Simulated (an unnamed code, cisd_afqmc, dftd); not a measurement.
Species: OCl, charge 0, doublet. OCl (SMILES [O]Cl, doublet).
B3LYP-D3(BJ)/def2-TZVP minimum from the unnamed code:
```xyz
2

Cl     0.0000     0.0000    -0.5055
O      0.0000     0.0000     1.0742
```
Charge 0, spin multiplicity 2.

Quantity: enthalpy of formation at 298 K (by atomisation, with harmonic B3LYP-D3(BJ) thermal terms and the atoms' measured values of the G2/97 table; no spin-orbit terms), in kcal/mol. Radicals and triplets start from unrestricted determinants; spin-orbit coupling is neglected. Cores are frozen in correlated methods. Rows without X2C or -DK are non-relativistic. AFQMC is phaseless with a CISD trial state; ± is one standard error, without the phaseless bias. Outlying blocks are dropped, and bars are widened where a walk drifts. Over all cases where full CI ran beside it in this data, AFQMC minus full CI had a median of +0.1 mEh and passed +0.4 mEh in a tenth of the cases. CBS(X,Y): correlation extrapolated as X^-3, Hartree-Fock from the larger set (Q,5: extrapolated as (X+1)exp(-9√X)). A bracket is a step between two methods taken in the basis named. The functionals are non-relativistic, so their misses hold any scalar relativity. Double hybrids freeze cores in their MP2 part. '+ core + X2C': CCSD(T) terms for core correlation (cc-pwCVTZ, 1s frozen past Ne) and scalar relativity (cc-pVTZ-DK).

Measured: 24.2 kcal/mol, 101.3 kJ/mol (G2/97 table in ASE (Curtiss et al.)); atomic spin-orbit terms, which the calculations lack, would raise the computed values.

```json
[
 {"level": "HF/aug-cc-pV(Q+d)Z", "program": "unnamed code", "enthalpy of formation at 298 K (kcal/mol)": "82.6", "error against that value": "58.4"},
 {"level": "r2SCAN-D3(BJ)/def2-TZVPD", "program": "unnamed code + dftd3", "enthalpy of formation at 298 K (kcal/mol)": "18.4", "error against that value": "-5.8"},
 {"level": "r2SCAN-D4/def2-TZVPD", "program": "unnamed code + dftd4", "enthalpy of formation at 298 K (kcal/mol)": "18.4", "error against that value": "-5.8"},
 {"level": "CAM-B3LYP/def2-TZVPD", "program": "unnamed code", "enthalpy of formation at 298 K (kcal/mol)": "23.9", "error against that value": "-0.3"},
 {"level": "B2GP-PLYP/def2-TZVPD", "program": "unnamed code", "enthalpy of formation at 298 K (kcal/mol)": "28.8", "error against that value": "4.6"},
 {"level": "MP2/cc-pV(Q+d)Z", "program": "unnamed code", "enthalpy of formation at 298 K (kcal/mol)": "27.5", "error against that value": "3.3"},
 {"level": "MP2/CBS(cc-pV(Q+d)Z,cc-pV(5+d)Z)", "program": "unnamed code", "enthalpy of formation at 298 K (kcal/mol)": "24.3", "error against that value": "0.1"},
 {"level": "CCSDT(Q)/cc-pV(T+d)Z", "program": "unnamed code", "enthalpy of formation at 298 K (kcal/mol)": "30.9", "error against that value": "6.7"},
 {"level": "AFQMC/CISD/aug-cc-pV(D+d)Z", "program": "cisd_afqmc", "enthalpy of formation at 298 K (kcal/mol)": "37.2 ± 0.3", "error against that value": "13.0"},
 {"level": "AFQMC/CISD/cc-pV(Q+d)Z", "program": "cisd_afqmc", "enthalpy of formation at 298 K (kcal/mol)": "27.0 ± 0.2", "error against that value": "2.8"},
 {"level": "CCSD(T)/CBS(cc-pV(Q+d)Z,cc-pV(5+d)Z) + [CCSDT(Q) - CCSD(T)]/cc-pV(T+d)Z + [CCSDTQ - CCSDT(Q)]/cc-pV(D+d)Z + core + X2C", "program": "unnamed code", "enthalpy of formation at 298 K (kcal/mol)": "23.4", "error against that value": "-0.8"},
 {"level": "CCSD(T)/CBS(cc-pV(Q+d)Z,cc-pV(5+d)Z) + [CCSDT(Q) - CCSD(T)]/cc-pV(Q+d)Z + [CCSDTQ - CCSDT(Q)]/cc-pV(D+d)Z + core + X2C", "program": "unnamed code", "enthalpy of formation at 298 K (kcal/mol)": "23.3", "error against that value": "-0.9"}
]
```
